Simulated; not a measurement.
# CHOSi (quartet): PBE, r2SCAN, PBE0, B3LYP, wB97M-V, B2PLYP over vertical spin and charge gaps, cc-pVTZ

How well do these functionals follow the top wave-function level for CHOSi (quartet) over vertical spin and charge gaps?

Program: an electronic-structure code, Gaussian basis. Level of theory: cc-pVTZ, all electrons in the functionals, frozen cores in the correlation of double hybrids and RPA. These are calculated values, not measurements.

Plan: PBE, r2SCAN, PBE0, B3LYP, wB97M-V, B2PLYP, at charge 0, quartet; charge 0, doublet; charge 0, sextet; charge 1, triplet; charge 1, quintet.

6 further runs of the same task are left out: 1 for a known fault of the program, 5 set aside as unsound or not needed. Runs told in other sessions of the task aren't counted.

**1. The geometry**

The geometry is a PBE0/def2-TZVP stationary point (not a proven minimum).

4 atoms, charge 0, spin multiplicity 4.

Atoms are counted from 1 here; the program's logs count them from 0.

Bond lengths: C1–Si2 1.820 Å, C1–H4 1.084 Å, Si2–O3 1.530 Å. Angles: Si2–C1–H4 150.6°, C1–Si2–O3 122.3°.

No dispersion term is added; wB97M-V holds VV10 nonlocal correlation. B3LYP takes the VWN-RPA correlation.

The geometry shown and the zero of energy belong to the point charge 0, quartet. The yardstick, UCCSD(T), and other wave-function levels (R restricted, U unrestricted, valence and pair active spaces) come from earlier runs.

**2. PBE, charge 0, quartet**

in.yaml

```yaml
crystal:
  periodic: [false, false, false]
  atoms:
    - {symbol: C, position_ang: [0.000000, -0.231556, 1.642911]}
    - {symbol: Si, position_ang: [0.000000, 0.419511, -0.056146]}
    - {symbol: O, position_ang: [0.000000, -0.495400, -1.281834]}
    - {symbol: H, position_ang: [0.000000, -1.066454, 2.334393]}
basis:
  gaussian: {orbitals: cc-pVTZ}
magnetization: {spin_polarized: true, initial_magnetization: 3}
hamiltonian: {xc: {name: PBE}}
output: {orbitals: {seedname: orbitals}}
```

Started as:

```
$ dft run in.yaml --threads 2 --pin off --events-out ev --progress --plain --max-ram 24576MiB --backend cuda --devices 0, --max-vram 18GiB
```

Output (excerpt; [...] marks lines left out):

```text
Functional definition: PBE
  name "PBE"
  cite "Perdew, Burke & Ernzerhof, Phys. Rev. Lett. 77, 3865 (1996) doi:10.1103/PhysRevLett.77.3865"
  parent pbe
[...]
666 factors; their error is unknown
[...]
mean field -10967.28445497 eV, -403.0402698277 hartree, gradient 1.5e-5 eV, S^2 3.758074; 0 other end points of the search recorded, 0 dependent functions left out
reference -10967.28448450 eV, -403.0402709128 hartree; 16, 13 occupied and 92, 95 virtual orbitals, 666 factors
Total energy: -10967.28448450 eV, -403.0402709128 hartree
```

Wall time 2.5 s (1 × H100 (card shared with other runs) with 2 threads of AMD EPYC 7R13, shared host); peak host memory 0.75 GiB.

From the report: ⟨S²⟩ of the determinant 3.758 (pure quartet: 3.75).

**3. PBE, charge 0, doublet**

in.yaml: that of step 2 with these lines changed.

```diff
@@ -9,3 +9,3 @@
   gaussian: {orbitals: cc-pVTZ}
-magnetization: {spin_polarized: true, initial_magnetization: 3}
+magnetization: {spin_polarized: true, initial_magnetization: 1}
 hamiltonian: {xc: {name: PBE}}
```

Same command.

Output (excerpt; [...] marks lines left out):

```text
Functional definition: PBE
  name "PBE"
  cite "Perdew, Burke & Ernzerhof, Phys. Rev. Lett. 77, 3865 (1996) doi:10.1103/PhysRevLett.77.3865"
  parent pbe
[...]
666 factors; their error is unknown
[...]
mean field -10967.06489912 eV, -403.0322012992 hartree, gradient 3.1e-5 eV, S^2 1.741084; 15 other end points of the search recorded, 0 dependent functions left out
reference -10967.06492807 eV, -403.0322023629 hartree; 15, 14 occupied and 93, 94 virtual orbitals, 666 factors
Total energy: -10967.06492807 eV, -403.0322023629 hartree
```

It took 10 s on 1 × H100 (card shared with other runs) with 2 threads of AMD EPYC 7R13, shared host; peak host memory 0.75 GiB.

From the report: ⟨S²⟩ of the determinant 1.741 (pure doublet: 0.75). The determinant of PBE (⟨S²⟩ 1.74) is far from a pure spin state, so its energy mixes those of several spin states; that is harmless only where they are near-degenerate.

From charge 0, quartet: +5.1 kcal/mol.

**4. PBE, charge 0, sextet**

in.yaml: that of step 3 with these lines changed.

```diff
@@ -9,3 +9,3 @@
   gaussian: {orbitals: cc-pVTZ}
-magnetization: {spin_polarized: true, initial_magnetization: 1}
+magnetization: {spin_polarized: true, initial_magnetization: 5}
 hamiltonian: {xc: {name: PBE}}
```

Launched as before.

Output (excerpt; [...] marks lines left out):

```text
Functional definition: PBE
  name "PBE"
  cite "Perdew, Burke & Ernzerhof, Phys. Rev. Lett. 77, 3865 (1996) doi:10.1103/PhysRevLett.77.3865"
  parent pbe
[...]
666 factors; their error is unknown
[...]
mean field -10961.88625063 eV, -402.8418894774 hartree, gradient 2.8e-6 eV, S^2 8.758295; 6 other end points of the search recorded, 0 dependent functions left out
reference -10961.88628262 eV, -402.8418906530 hartree; 17, 12 occupied and 91, 96 virtual orbitals, 666 factors
Total energy: -10961.88628262 eV, -402.8418906530 hartree
```

It took 4.6 s on 1 × H100 (card shared with other runs) with 2 threads of AMD EPYC 7R13, shared host; peak host memory 0.75 GiB.

From the report: ⟨S²⟩ of the determinant 8.758 (pure sextet: 8.75).

From charge 0, quartet: +124.5 kcal/mol.

**5. PBE, charge 1, triplet**

in.yaml: that of step 4 with these lines changed.

```diff
@@ -9,3 +9,4 @@
   gaussian: {orbitals: cc-pVTZ}
-magnetization: {spin_polarized: true, initial_magnetization: 5}
+total_charge: 1
+magnetization: {spin_polarized: true, initial_magnetization: 2}
 hamiltonian: {xc: {name: PBE}}
```

Same command.

Output (excerpt; [...] marks lines left out):

```text
Functional definition: PBE
  name "PBE"
  cite "Perdew, Burke & Ernzerhof, Phys. Rev. Lett. 77, 3865 (1996) doi:10.1103/PhysRevLett.77.3865"
  parent pbe
[...]
666 factors; their error is unknown
[...]
mean field -10957.70621066 eV, -402.6882758416 hartree, gradient 3.0e-5 eV, S^2 2.031002; 8 other end points of the search recorded, 0 dependent functions left out
reference -10957.70623966 eV, -402.6882769075 hartree; 15, 13 occupied and 93, 95 virtual orbitals, 666 factors
Total energy: -10957.70623966 eV, -402.6882769075 hartree
```

Wall time 6 s (1 × H100 (card shared with other runs) with 2 threads of AMD EPYC 7R13, shared host); peak host memory 0.75 GiB.

From the report: ⟨S²⟩ of the determinant 2.031 (pure triplet: 2.00).

From charge 0, quartet: +220.9 kcal/mol.

**6. PBE, charge 1, quintet**

in.yaml: that of step 5 with these lines changed.

```diff
@@ -10,3 +10,3 @@
 total_charge: 1
-magnetization: {spin_polarized: true, initial_magnetization: 2}
+magnetization: {spin_polarized: true, initial_magnetization: 4}
 hamiltonian: {xc: {name: PBE}}
```

Same command.

Output (excerpt; [...] marks lines left out):

```text
Functional definition: PBE
  name "PBE"
  cite "Perdew, Burke & Ernzerhof, Phys. Rev. Lett. 77, 3865 (1996) doi:10.1103/PhysRevLett.77.3865"
  parent pbe
[...]
666 factors; their error is unknown
[...]
mean field -10955.89959452 eV, -402.6218839232 hartree, gradient 4.1e-6 eV, S^2 6.007000; 7 other end points of the search recorded, 0 dependent functions left out
reference -10955.89962596 eV, -402.6218850785 hartree; 16, 12 occupied and 92, 96 virtual orbitals, 666 factors
Total energy: -10955.89962596 eV, -402.6218850785 hartree
```

It took 4.3 s on 1 × H100 (card shared with other runs) with 2 threads of AMD EPYC 7R13, shared host; peak host memory 0.75 GiB.

From the report: ⟨S²⟩ of the determinant 6.007 (pure quintet: 6.00).

From charge 0, quartet: +262.5 kcal/mol.

**7. r2SCAN, charge 0, quartet**

in.yaml: that of step 6 with these lines changed.

```diff
@@ -9,5 +9,3 @@
   gaussian: {orbitals: cc-pVTZ}
-total_charge: 1
-magnetization: {spin_polarized: true, initial_magnetization: 4}
-hamiltonian: {xc: {name: PBE}}
-output: {orbitals: {seedname: orbitals}}
+magnetization: {spin_polarized: true, initial_magnetization: 3}
+hamiltonian: {xc: {name: r2SCAN}}
```

The command is unchanged.

Output (excerpt; [...] marks lines left out):

```text
Functional definition: r2SCAN
  name "r2SCAN"
  cite "Furness, Kaplan, Ning, Perdew & Sun, J. Phys. Chem. Lett. 11, 8208 (2020) doi:10.1021/acs.jpclett.0c02405"
  cite "Furness, Kaplan, Ning, Perdew & Sun, J. Phys. Chem. Lett. 11, 9248 (2020) doi:10.1021/acs.jpclett.0c03077"
  parent r2scan
[...]
666 factors; their error is unknown
[...]
mean field -10972.66651875 eV, -403.2380570235 hartree, gradient 6.9e-5 eV, S^2 3.768543; 0 other end points of the search recorded, 0 dependent functions left out
reference -10972.66652879 eV, -403.2380573926 hartree; 16, 13 occupied and 92, 95 virtual orbitals, 666 factors
Total energy: -10972.66652879 eV, -403.2380573926 hartree
```

Wall time 4.5 s (1 × H100 (card shared with other runs) with 2 threads of AMD EPYC 7R13, shared host); peak host memory 0.77 GiB.

From the report: ⟨S²⟩ of the determinant 3.769 (pure quartet: 3.75).

**8. r2SCAN, charge 0, doublet**

in.yaml: that of step 7 with these lines changed.

```diff
@@ -9,3 +9,3 @@
   gaussian: {orbitals: cc-pVTZ}
-magnetization: {spin_polarized: true, initial_magnetization: 3}
+magnetization: {spin_polarized: true, initial_magnetization: 1}
 hamiltonian: {xc: {name: r2SCAN}}
```

Launched as before.

Output (excerpt; [...] marks lines left out):

```text
Functional definition: r2SCAN
  name "r2SCAN"
  cite "Furness, Kaplan, Ning, Perdew & Sun, J. Phys. Chem. Lett. 11, 8208 (2020) doi:10.1021/acs.jpclett.0c02405"
  cite "Furness, Kaplan, Ning, Perdew & Sun, J. Phys. Chem. Lett. 11, 9248 (2020) doi:10.1021/acs.jpclett.0c03077"
  parent r2scan
[...]
666 factors; their error is unknown
[...]
mean field -10972.41243223 eV, -403.2287195161 hartree, gradient 3.5e-5 eV, S^2 1.756731; 13 other end points of the search recorded, 0 dependent functions left out
reference -10972.41244228 eV, -403.2287198856 hartree; 15, 14 occupied and 93, 94 virtual orbitals, 666 factors
Total energy: -10972.41244228 eV, -403.2287198856 hartree
```

Wall time 8.5 s (1 × H100 (card shared with other runs) with 2 threads of AMD EPYC 7R13, shared host); peak host memory 0.78 GiB.

From the report: ⟨S²⟩ of the determinant 1.757 (pure doublet: 0.75). The determinant of r2SCAN (⟨S²⟩ 1.76) is far from a pure spin state, so its energy mixes those of several spin states; that is harmless only where they are near-degenerate.

From charge 0, quartet: +5.9 kcal/mol.

**9. r2SCAN, charge 0, sextet**

in.yaml: that of step 8 with these lines changed.

```diff
@@ -9,3 +9,4 @@
   gaussian: {orbitals: cc-pVTZ}
-magnetization: {spin_polarized: true, initial_magnetization: 1}
+magnetization: {spin_polarized: true, initial_magnetization: 5}
 hamiltonian: {xc: {name: r2SCAN}}
+output: {forces: true}
```

The command is unchanged.

Output:

```text
Functional definition: r2SCAN
  name "r2SCAN"
  cite "Furness, Kaplan, Ning, Perdew & Sun, J. Phys. Chem. Lett. 11, 8208 (2020) doi:10.1021/acs.jpclett.0c02405"
  cite "Furness, Kaplan, Ning, Perdew & Sun, J. Phys. Chem. Lett. 11, 9248 (2020) doi:10.1021/acs.jpclett.0c03077"
  parent r2scan
  parameter k0 = 0.174
  parameter k1 = 0.065
  parameter a1 = 4.9479
  exchange = r2scan_x(k0 = k0, k1 = k1, a1 = a1)
  correlation = r2scan_c
666 factors; their error is unknown
mean field evaluation 1: about -10964.5009 eV, gradient 2.7e1 eV
mean field evaluation 2: about -10962.9749 eV, gradient 3.3e1 eV
mean field evaluation 4: about -10967.5806 eV, gradient 2.9e0 eV
mean field evaluation 8: about -10967.6278 eV, gradient 3.7e-2 eV
mean field evaluation 16: about -10967.5969 eV, gradient 5.0e-4 eV
mean field evaluation 32: about -10967.6876 eV, gradient 5.7e-3 eV
mean field -10967.68758655 eV, -403.0550846402 hartree, gradient 3.7e-8 eV, S^2 8.767037; 2 other end points of the search recorded, 0 dependent functions left out
the calculation of the forces begins
reference -10967.68759759 eV, -403.0550850459 hartree; 17, 12 occupied and 91, 96 virtual orbitals, 666 factors
Total energy: -10967.68759759 eV, -403.0550850459 hartree
Atom 0 at     0.000000    -0.231556     1.642911 Å, force     0.000000    -0.883290     1.622706 eV/Å
Atom 1 at     0.000000     0.419511    -0.056146 Å, force    -0.000000     6.090758     5.182141 eV/Å
Atom 2 at     0.000000    -0.495400    -1.281834 Å, force    -0.000000    -5.296913    -6.741655 eV/Å
Atom 3 at     0.000000    -1.066454     2.334393 Å, force    -0.000000     0.089445    -0.063192 eV/Å
Dipole moment:     0.000000    -0.133063     0.170200 e Å
```

Run time: 6.5 s. Hardware: 1 × H100 (card shared with other runs) with 2 threads of AMD EPYC 7R13, shared host; peak host memory 0.77 GiB.

From the report: ⟨S²⟩ of the determinant 8.767 (pure sextet: 8.75).

From charge 0, quartet: +114.8 kcal/mol.

**10. r2SCAN, charge 1, triplet**

in.yaml: that of step 9 with these lines changed.

```diff
@@ -9,4 +9,4 @@
   gaussian: {orbitals: cc-pVTZ}
-magnetization: {spin_polarized: true, initial_magnetization: 5}
+total_charge: 1
+magnetization: {spin_polarized: true, initial_magnetization: 2}
 hamiltonian: {xc: {name: r2SCAN}}
-output: {forces: true}
```

Launched as before.

Output (excerpt; [...] marks lines left out):

```text
Functional definition: r2SCAN
  name "r2SCAN"
  cite "Furness, Kaplan, Ning, Perdew & Sun, J. Phys. Chem. Lett. 11, 8208 (2020) doi:10.1021/acs.jpclett.0c02405"
  cite "Furness, Kaplan, Ning, Perdew & Sun, J. Phys. Chem. Lett. 11, 9248 (2020) doi:10.1021/acs.jpclett.0c03077"
  parent r2scan
[...]
666 factors; their error is unknown
[...]
mean field -10962.87544356 eV, -402.8782416470 hartree, gradient 2.5e-5 eV, S^2 2.144647; 8 other end points of the search recorded, 0 dependent functions left out
reference -10962.87545341 eV, -402.8782420090 hartree; 15, 13 occupied and 93, 95 virtual orbitals, 666 factors
Total energy: -10962.87545341 eV, -402.8782420090 hartree
```

It took 8.5 s on 1 × H100 (card shared with other runs) with 2 threads of AMD EPYC 7R13, shared host; peak host memory 0.77 GiB.

From the report: ⟨S²⟩ of the determinant 2.145 (pure triplet: 2.00).

From charge 0, quartet: +225.8 kcal/mol.

**11. r2SCAN, charge 1, quintet**

in.yaml: that of step 10 with these lines changed.

```diff
@@ -10,3 +10,4 @@
 total_charge: 1
-magnetization: {spin_polarized: true, initial_magnetization: 2}
+magnetization: {spin_polarized: true, initial_magnetization: 4}
 hamiltonian: {xc: {name: r2SCAN}}
+output: {forces: true}
```

The command is unchanged.

Output:

```text
Functional definition: r2SCAN
  name "r2SCAN"
  cite "Furness, Kaplan, Ning, Perdew & Sun, J. Phys. Chem. Lett. 11, 8208 (2020) doi:10.1021/acs.jpclett.0c02405"
  cite "Furness, Kaplan, Ning, Perdew & Sun, J. Phys. Chem. Lett. 11, 9248 (2020) doi:10.1021/acs.jpclett.0c03077"
  parent r2scan
  parameter k0 = 0.174
  parameter k1 = 0.065
  parameter a1 = 4.9479
  exchange = r2scan_x(k0 = k0, k1 = k1, a1 = a1)
  correlation = r2scan_c
666 factors; their error is unknown
mean field evaluation 1: about -10941.0205 eV, gradient 7.2e1 eV
mean field evaluation 2: about -10740.6393 eV, gradient 1.4e2 eV
mean field evaluation 4: about -10948.5271 eV, gradient 4.7e1 eV
mean field evaluation 8: about -10961.5497 eV, gradient 5.8e-1 eV
mean field evaluation 16: about -10961.5239 eV, gradient 1.3e-3 eV
mean field evaluation 32: about -10961.5239 eV, gradient 4.7e-6 eV
mean field -10961.52394129 eV, -402.8285748547 hartree, gradient 4.7e-6 eV, S^2 6.014420; 1 other end points of the search recorded, 0 dependent functions left out
the calculation of the forces begins
reference -10961.52395159 eV, -402.8285752331 hartree; 16, 12 occupied and 92, 96 virtual orbitals, 666 factors
Total energy: -10961.52395159 eV, -402.8285752331 hartree
Atom 0 at     0.000000    -0.231556     1.642911 Å, force     0.000000     0.016510    -0.479190 eV/Å
Atom 1 at     0.000000     0.419511    -0.056146 Å, force    -0.000000     3.782471     5.197230 eV/Å
Atom 2 at     0.000000    -0.495400    -1.281834 Å, force     0.000000    -3.774927    -4.772573 eV/Å
Atom 3 at     0.000000    -1.066454     2.334393 Å, force    -0.000000    -0.024055     0.054533 eV/Å
Dipole moment:    -0.000000     0.188035     0.365058 e Å
```

It took 3.4 s on 1 × H100 (card shared with other runs) with 2 threads of AMD EPYC 7R13, shared host; peak host memory 0.78 GiB.

From the report: ⟨S²⟩ of the determinant 6.014 (pure quintet: 6.00).

From charge 0, quartet: +257.0 kcal/mol.

**12. PBE0, charge 0, quartet**

in.yaml: that of step 11 with these lines changed.

```diff
@@ -9,5 +9,4 @@
   gaussian: {orbitals: cc-pVTZ}
-total_charge: 1
-magnetization: {spin_polarized: true, initial_magnetization: 4}
-hamiltonian: {xc: {name: r2SCAN}}
-output: {forces: true}
+magnetization: {spin_polarized: true, initial_magnetization: 3}
+hamiltonian: {xc: {name: PBE0}}
+output: {orbitals: {seedname: orbitals}}
```

The command is unchanged.

Output (excerpt; [...] marks lines left out):

```text
Functional definition: PBE0
  name "PBE0"
  cite "Adamo & Barone, J. Chem. Phys. 110, 6158 (1999) doi:10.1063/1.478522"
  cite "Perdew, Burke & Ernzerhof, Phys. Rev. Lett. 77, 3865 (1996) doi:10.1103/PhysRevLett.77.3865"
  parent pbe
[...]
684 factors; their error is unknown
[...]
mean field -10967.88258450 eV, -403.0622506824 hartree, gradient 5.5e-5 eV, S^2 3.764030; 0 other end points of the search recorded, 0 dependent functions left out
reference -10967.88260668 eV, -403.0622514977 hartree; 16, 13 occupied and 92, 95 virtual orbitals, 684 factors
Total energy: -10967.88260668 eV, -403.0622514977 hartree
```

It took 3.4 s on 1 × H100 (card shared with other runs) with 2 threads of AMD EPYC 7R13, shared host; peak host memory 0.76 GiB.

From the report: ⟨S²⟩ of the determinant 3.764 (pure quartet: 3.75).

**13. PBE0, charge 0, doublet**

in.yaml: that of step 12 with these lines changed.

```diff
@@ -9,3 +9,3 @@
   gaussian: {orbitals: cc-pVTZ}
-magnetization: {spin_polarized: true, initial_magnetization: 3}
+magnetization: {spin_polarized: true, initial_magnetization: 1}
 hamiltonian: {xc: {name: PBE0}}
```

Same command.

Output (excerpt; [...] marks lines left out):

```text
Functional definition: PBE0
  name "PBE0"
  cite "Adamo & Barone, J. Chem. Phys. 110, 6158 (1999) doi:10.1063/1.478522"
  cite "Perdew, Burke & Ernzerhof, Phys. Rev. Lett. 77, 3865 (1996) doi:10.1103/PhysRevLett.77.3865"
  parent pbe
[...]
684 factors; their error is unknown
[...]
mean field -10967.64982315 eV, -403.0536968607 hartree, gradient 3.4e-5 eV, S^2 1.754207; 10 other end points of the search recorded, 0 dependent functions left out
reference -10967.64984508 eV, -403.0536976666 hartree; 15, 14 occupied and 93, 94 virtual orbitals, 684 factors
Total energy: -10967.64984508 eV, -403.0536976666 hartree
```

It took 9 s on 1 × H100 (card shared with other runs) with 2 threads of AMD EPYC 7R13, shared host; peak host memory 0.77 GiB.

From the report: ⟨S²⟩ of the determinant 1.754 (pure doublet: 0.75). The determinant of PBE0 (⟨S²⟩ 1.75) is far from a pure spin state, so its energy mixes those of several spin states; that is harmless only where they are near-degenerate.

From charge 0, quartet: +5.4 kcal/mol.

**14. PBE0, charge 0, sextet**

in.yaml: that of step 13 with these lines changed.

```diff
@@ -9,4 +9,4 @@
   gaussian: {orbitals: cc-pVTZ}
-magnetization: {spin_polarized: true, initial_magnetization: 1}
+magnetization: {spin_polarized: true, initial_magnetization: 5}
 hamiltonian: {xc: {name: PBE0}}
-output: {orbitals: {seedname: orbitals}}
+output: {forces: true, orbitals: {seedname: orbitals}}
```

Launched as before.

Output (excerpt; [...] marks lines left out):

```text
Functional definition: PBE0
  name "PBE0"
  cite "Adamo & Barone, J. Chem. Phys. 110, 6158 (1999) doi:10.1063/1.478522"
  cite "Perdew, Burke & Ernzerhof, Phys. Rev. Lett. 77, 3865 (1996) doi:10.1103/PhysRevLett.77.3865"
  parent pbe
[...]
684 factors; their error is unknown
[...]
mean field -10963.00503682 eV, -402.8830041114 hartree, gradient 4.6e-6 eV, S^2 8.761200; 2 other end points of the search recorded, 0 dependent functions left out
[...]
Total energy: -10963.00506088 eV, -402.8830049955 hartree
Atom 0 at     0.000000    -0.231556     1.642911 Å, force    -0.000000    -0.885719     1.486653 eV/Å
Atom 1 at     0.000000     0.419511    -0.056146 Å, force     0.000000     5.959228     5.178330 eV/Å
Atom 2 at     0.000000    -0.495400    -1.281834 Å, force     0.000000    -5.196008    -6.618262 eV/Å
Atom 3 at     0.000000    -1.066454     2.334393 Å, force     0.000000     0.122499    -0.046720 eV/Å
Dipole moment:     0.000000    -0.131963     0.178012 e Å
```

Wall time 4.8 s (1 × H100 (card shared with other runs) with 2 threads of AMD EPYC 7R13, shared host); peak host memory 0.78 GiB.

From the report: ⟨S²⟩ of the determinant 8.761 (pure sextet: 8.75).

From charge 0, quartet: +112.5 kcal/mol.

**15. PBE0, charge 1, triplet**

in.yaml: that of step 14 with these lines changed.

```diff
@@ -9,4 +9,5 @@
   gaussian: {orbitals: cc-pVTZ}
-magnetization: {spin_polarized: true, initial_magnetization: 5}
+total_charge: 1
+magnetization: {spin_polarized: true, initial_magnetization: 2}
 hamiltonian: {xc: {name: PBE0}}
-output: {forces: true, orbitals: {seedname: orbitals}}
+output: {orbitals: {seedname: orbitals}}
```

Launched as before.

Output (excerpt; [...] marks lines left out):

```text
Functional definition: PBE0
  name "PBE0"
  cite "Adamo & Barone, J. Chem. Phys. 110, 6158 (1999) doi:10.1063/1.478522"
  cite "Perdew, Burke & Ernzerhof, Phys. Rev. Lett. 77, 3865 (1996) doi:10.1103/PhysRevLett.77.3865"
  parent pbe
[...]
684 factors; their error is unknown
[...]
mean field -10958.06289675 eV, -402.7013838137 hartree, gradient 3.0e-5 eV, S^2 2.163827; 5 other end points of the search recorded, 0 dependent functions left out
reference -10958.06291879 eV, -402.7013846237 hartree; 15, 13 occupied and 93, 95 virtual orbitals, 684 factors
Total energy: -10958.06291879 eV, -402.7013846237 hartree
```

Wall time 4.6 s (1 × H100 (card shared with other runs) with 2 threads of AMD EPYC 7R13, shared host); peak host memory 0.77 GiB.

From the report: ⟨S²⟩ of the determinant 2.164 (pure triplet: 2.00).

From charge 0, quartet: +226.4 kcal/mol.

(Continued in part 2 of 3.)
